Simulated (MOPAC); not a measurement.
Input file for MOPAC: PM3 on C2H7N (SMILES CNC), a point of a torsion scan.

```
PM3 1SCF PRECISE CHARGE=0 THREADS=1
C2H7N

C      1.25373711 1     0.13564980 1     0.03990986 1
N     -0.06542066 1    -0.01711172 1    -0.54135845 1
C     -0.74453048 1    -1.20469169 1    -0.06644965 1
H      1.83774620 1    -0.79771879 1     0.04354588 1
H      1.13771451 1     0.45501325 1     1.07765958 1
H      1.80428267 1     0.90301282 1    -0.49873675 1
H      0.01653037 1    -0.06707601 1    -1.55348487 1
H     -0.18329113 1    -2.13425940 1    -0.25083833 1
H     -1.71570454 1    -1.27823166 1    -0.55239276 1
H     -0.89979067 1    -1.10944455 1     1.00888687 1
```

It printed:

```
*******************************************************************************
 **                                                                           **
 **                              MOPAC v23.2.5                                **
 **                                                                           **
 *******************************************************************************
 ** MOPAC's Digital Object Identifier: https://doi.org/10.5281/zenodo.6511958 **
 **                                                                           **
 ** Please cite the open-source release paper for use of this MOPAC version:  **
 ** J. E. Moussa and J. J. P. Stewart (2026)                                  **
 ** MOPAC: An open-source semiempirical molecular orbital program             **
 ** J. Open Source Softw., 11(119), 8025, https://doi.org/10.21105/joss.08025 **
 *******************************************************************************

                              PM3 CALCULATION RESULTS

 *******************************************************************************
 *  PM3        - The PM3 Hamiltonian to be used
 *
 *
 *
 *                 CHARGE ON SYSTEM = 0
 *
 *
 *
 *  PRECISE    - TIGHTER CRITERIA TO BE USED
 *  1SCF       - DO 1 SCF AND THEN STOP
 *  THREADS=1  - MULTI-THREADING NOT USED
 *  T=         - A TIME OF 172800.0 SECONDS REQUESTED
 *  DUMP=N     - RESTART FILE WRITTEN EVERY 7200.0 SECONDS REQUESTED
 *******************************************************************************
PM3 1SCF PRECISE CHARGE=0 THREADS=1
 C2H7N

   ATOM   CHEMICAL          X               Y               Z
  NUMBER   SYMBOL      (ANGSTROMS)     (ANGSTROMS)     (ANGSTROMS)

     1       C          1.25373711  *   0.13564980  *   0.03990986  *
     2       N         -0.06542066  *  -0.01711172  *  -0.54135845  *
     3       C         -0.74453048  *  -1.20469169  *  -0.06644965  *
     4       H          1.83774620  *  -0.79771879  *   0.04354588  *
     5       H          1.13771451  *   0.45501325  *   1.07765958  *
     6       H          1.80428267  *   0.90301282  *  -0.49873675  *
     7       H          0.01653037  *  -0.06707601  *  -1.55348487  *
     8       H         -0.18329113  *  -2.13425940  *  -0.25083833  *
     9       H         -1.71570454  *  -1.27823166  *  -0.55239276  *
    10       H         -0.89979067  *  -1.10944455  *   1.00888687  *



          CARTESIAN COORDINATES

    NO.       ATOM           X           Y           Z

     1         C          1.2537      0.1356      0.0399
     2         N         -0.0654     -0.0171     -0.5414
     3         C         -0.7445     -1.2047     -0.0664
     4         H          1.8377     -0.7977      0.0435
     5         H          1.1377      0.4550      1.0777
     6         H          1.8043      0.9030     -0.4987
     7         H          0.0165     -0.0671     -1.5535
     8         H         -0.1833     -2.1343     -0.2508
     9         H         -1.7157     -1.2782     -0.5524
    10         H         -0.8998     -1.1094      1.0089

  H: (PM3): J. J. P. STEWART, J. COMP. CHEM. 10, 209 (1989).
  C: (PM3): J. J. P. STEWART, J. COMP. CHEM. 10, 209 (1989).
  N: (PM3): J. J. P. STEWART, J. COMP. CHEM. 10, 209 (1989).

           Empirical Formula: C2 H7 N  =    10 atoms



      MOLECULAR POINT GROUP   :   Cs


      RHF CALCULATION, NO. OF DOUBLY OCCUPIED LEVELS = 10


 -------------------------------------------------------------------------------
 PM3 1SCF PRECISE CHARGE=0 THREADS=1
 C2H7N



     1SCF WAS SPECIFIED, SO BFGS WAS NOT USED
     SCF FIELD WAS ACHIEVED


                              PM3 CALCULATION
                                                       MOPAC v23.2.5 Linux




          FINAL HEAT OF FORMATION =         -6.73530 KCAL/MOL =     -28.18048 KJ/MOL


          COSMO AREA              =         91.70 SQUARE ANGSTROMS
          COSMO VOLUME            =         74.31 CUBIC ANGSTROMS

          IONIZATION POTENTIAL    =          9.224075 EV
          HOMO LUMO ENERGIES (EV) =         -9.224  3.008
          NO. OF FILLED LEVELS    =         10
          MOLECULAR WEIGHT        =         45.0840         POINT GROUP:  Cs

          MOLECULAR DIMENSIONS (Angstroms)

            Atom       Atom       Distance
            H     9    H     6     4.14138
            H     7    H     5     2.61913
            N     2    H     8     1.71765


          SCF CALCULATIONS        =          1





   ATOM   CHEMICAL          X               Y               Z
  NUMBER   SYMBOL      (ANGSTROMS)     (ANGSTROMS)     (ANGSTROMS)

     1       C          1.25373711  *   0.13564980  *   0.03990986  *
     2       N         -0.06542066  *  -0.01711172  *  -0.54135845  *
     3       C         -0.74453048  *  -1.20469169  *  -0.06644965  *
     4       H          1.83774620  *  -0.79771879  *   0.04354588  *
     5       H          1.13771451  *   0.45501325  *   1.07765958  *
     6       H          1.80428267  *   0.90301282  *  -0.49873675  *
     7       H          0.01653037  *  -0.06707601  *  -1.55348487  *
     8       H         -0.18329113  *  -2.13425940  *  -0.25083833  *
     9       H         -1.71570454  *  -1.27823166  *  -0.55239276  *
    10       H         -0.89979067  *  -1.10944455  *   1.00888687  *

                             CARTESIAN COORDINATES

   1    C        1.253737110     0.135649800     0.039909860
   2    N       -0.065420660    -0.017111720    -0.541358450
   3    C       -0.744530480    -1.204691690    -0.066449650
   4    H        1.837746200    -0.797718790     0.043545880
   5    H        1.137714510     0.455013250     1.077659580
   6    H        1.804282670     0.903012820    -0.498736750
   7    H        0.016530370    -0.067076010    -1.553484870
   8    H       -0.183291130    -2.134259400    -0.250838330
   9    H       -1.715704540    -1.278231660    -0.552392760
  10    H       -0.899790670    -1.109444550     1.008886870


           Empirical Formula: C2 H7 N  =    10 atoms



      MOLECULAR POINT GROUP   :   Cs


                  EIGENVALUES
 -35.61722 -27.36590 -21.36821 -16.81989 -15.30899 -15.29700 -13.33235 -12.81232
 -12.64609  -9.22407   3.00780   3.77400   3.81284   4.12284   4.33841   4.35679
   4.44573   5.58914   5.81163


              NET ATOMIC CHARGES AND DIPOLE CONTRIBUTIONS

  ATOM NO.   TYPE          CHARGE      No. of ELECS.   s-Pop       p-Pop
    1          C          -0.104160        4.1042     1.14745     2.95671
    2          N          -0.049877        5.0499     1.47813     3.57174
    3          C          -0.103718        4.1037     1.14728     2.95644
    4          H           0.020214        0.9798     0.97979
    5          H           0.044703        0.9553     0.95530
    6          H           0.044221        0.9558     0.95578
    7          H           0.039787        0.9602     0.96021
    8          H           0.018229        0.9818     0.98177
    9          H           0.045043        0.9550     0.95496
   10          H           0.045560        0.9544     0.95444
 DIPOLE           X         Y         Z       TOTAL
 POINT-CHG.    -0.016     0.029     0.055     0.064
 HYBRID         0.720    -1.046    -0.367     1.322
 SUM            0.704    -1.017    -0.312     1.275


          ATOMIC ORBITAL ELECTRON POPULATIONS

     Atom    s        px        py        pz
    1  C   1.14745   0.94603   0.99727   1.01341
    2  N   1.47813   1.15578   1.37125   1.04471
    3  C   1.14728   0.99482   0.94574   1.01588
    4  H   0.97979
    5  H   0.95530
    6  H   0.95578
    7  H   0.96021
    8  H   0.98177
    9  H   0.95496
   10  H   0.95444

 **********************
 *                    *
 * JOB ENDED NORMALLY *
 *                    *
 **********************




 == MOPAC DONE ==
```

The run finished.

Cost: roughly 0.03 core-seconds.
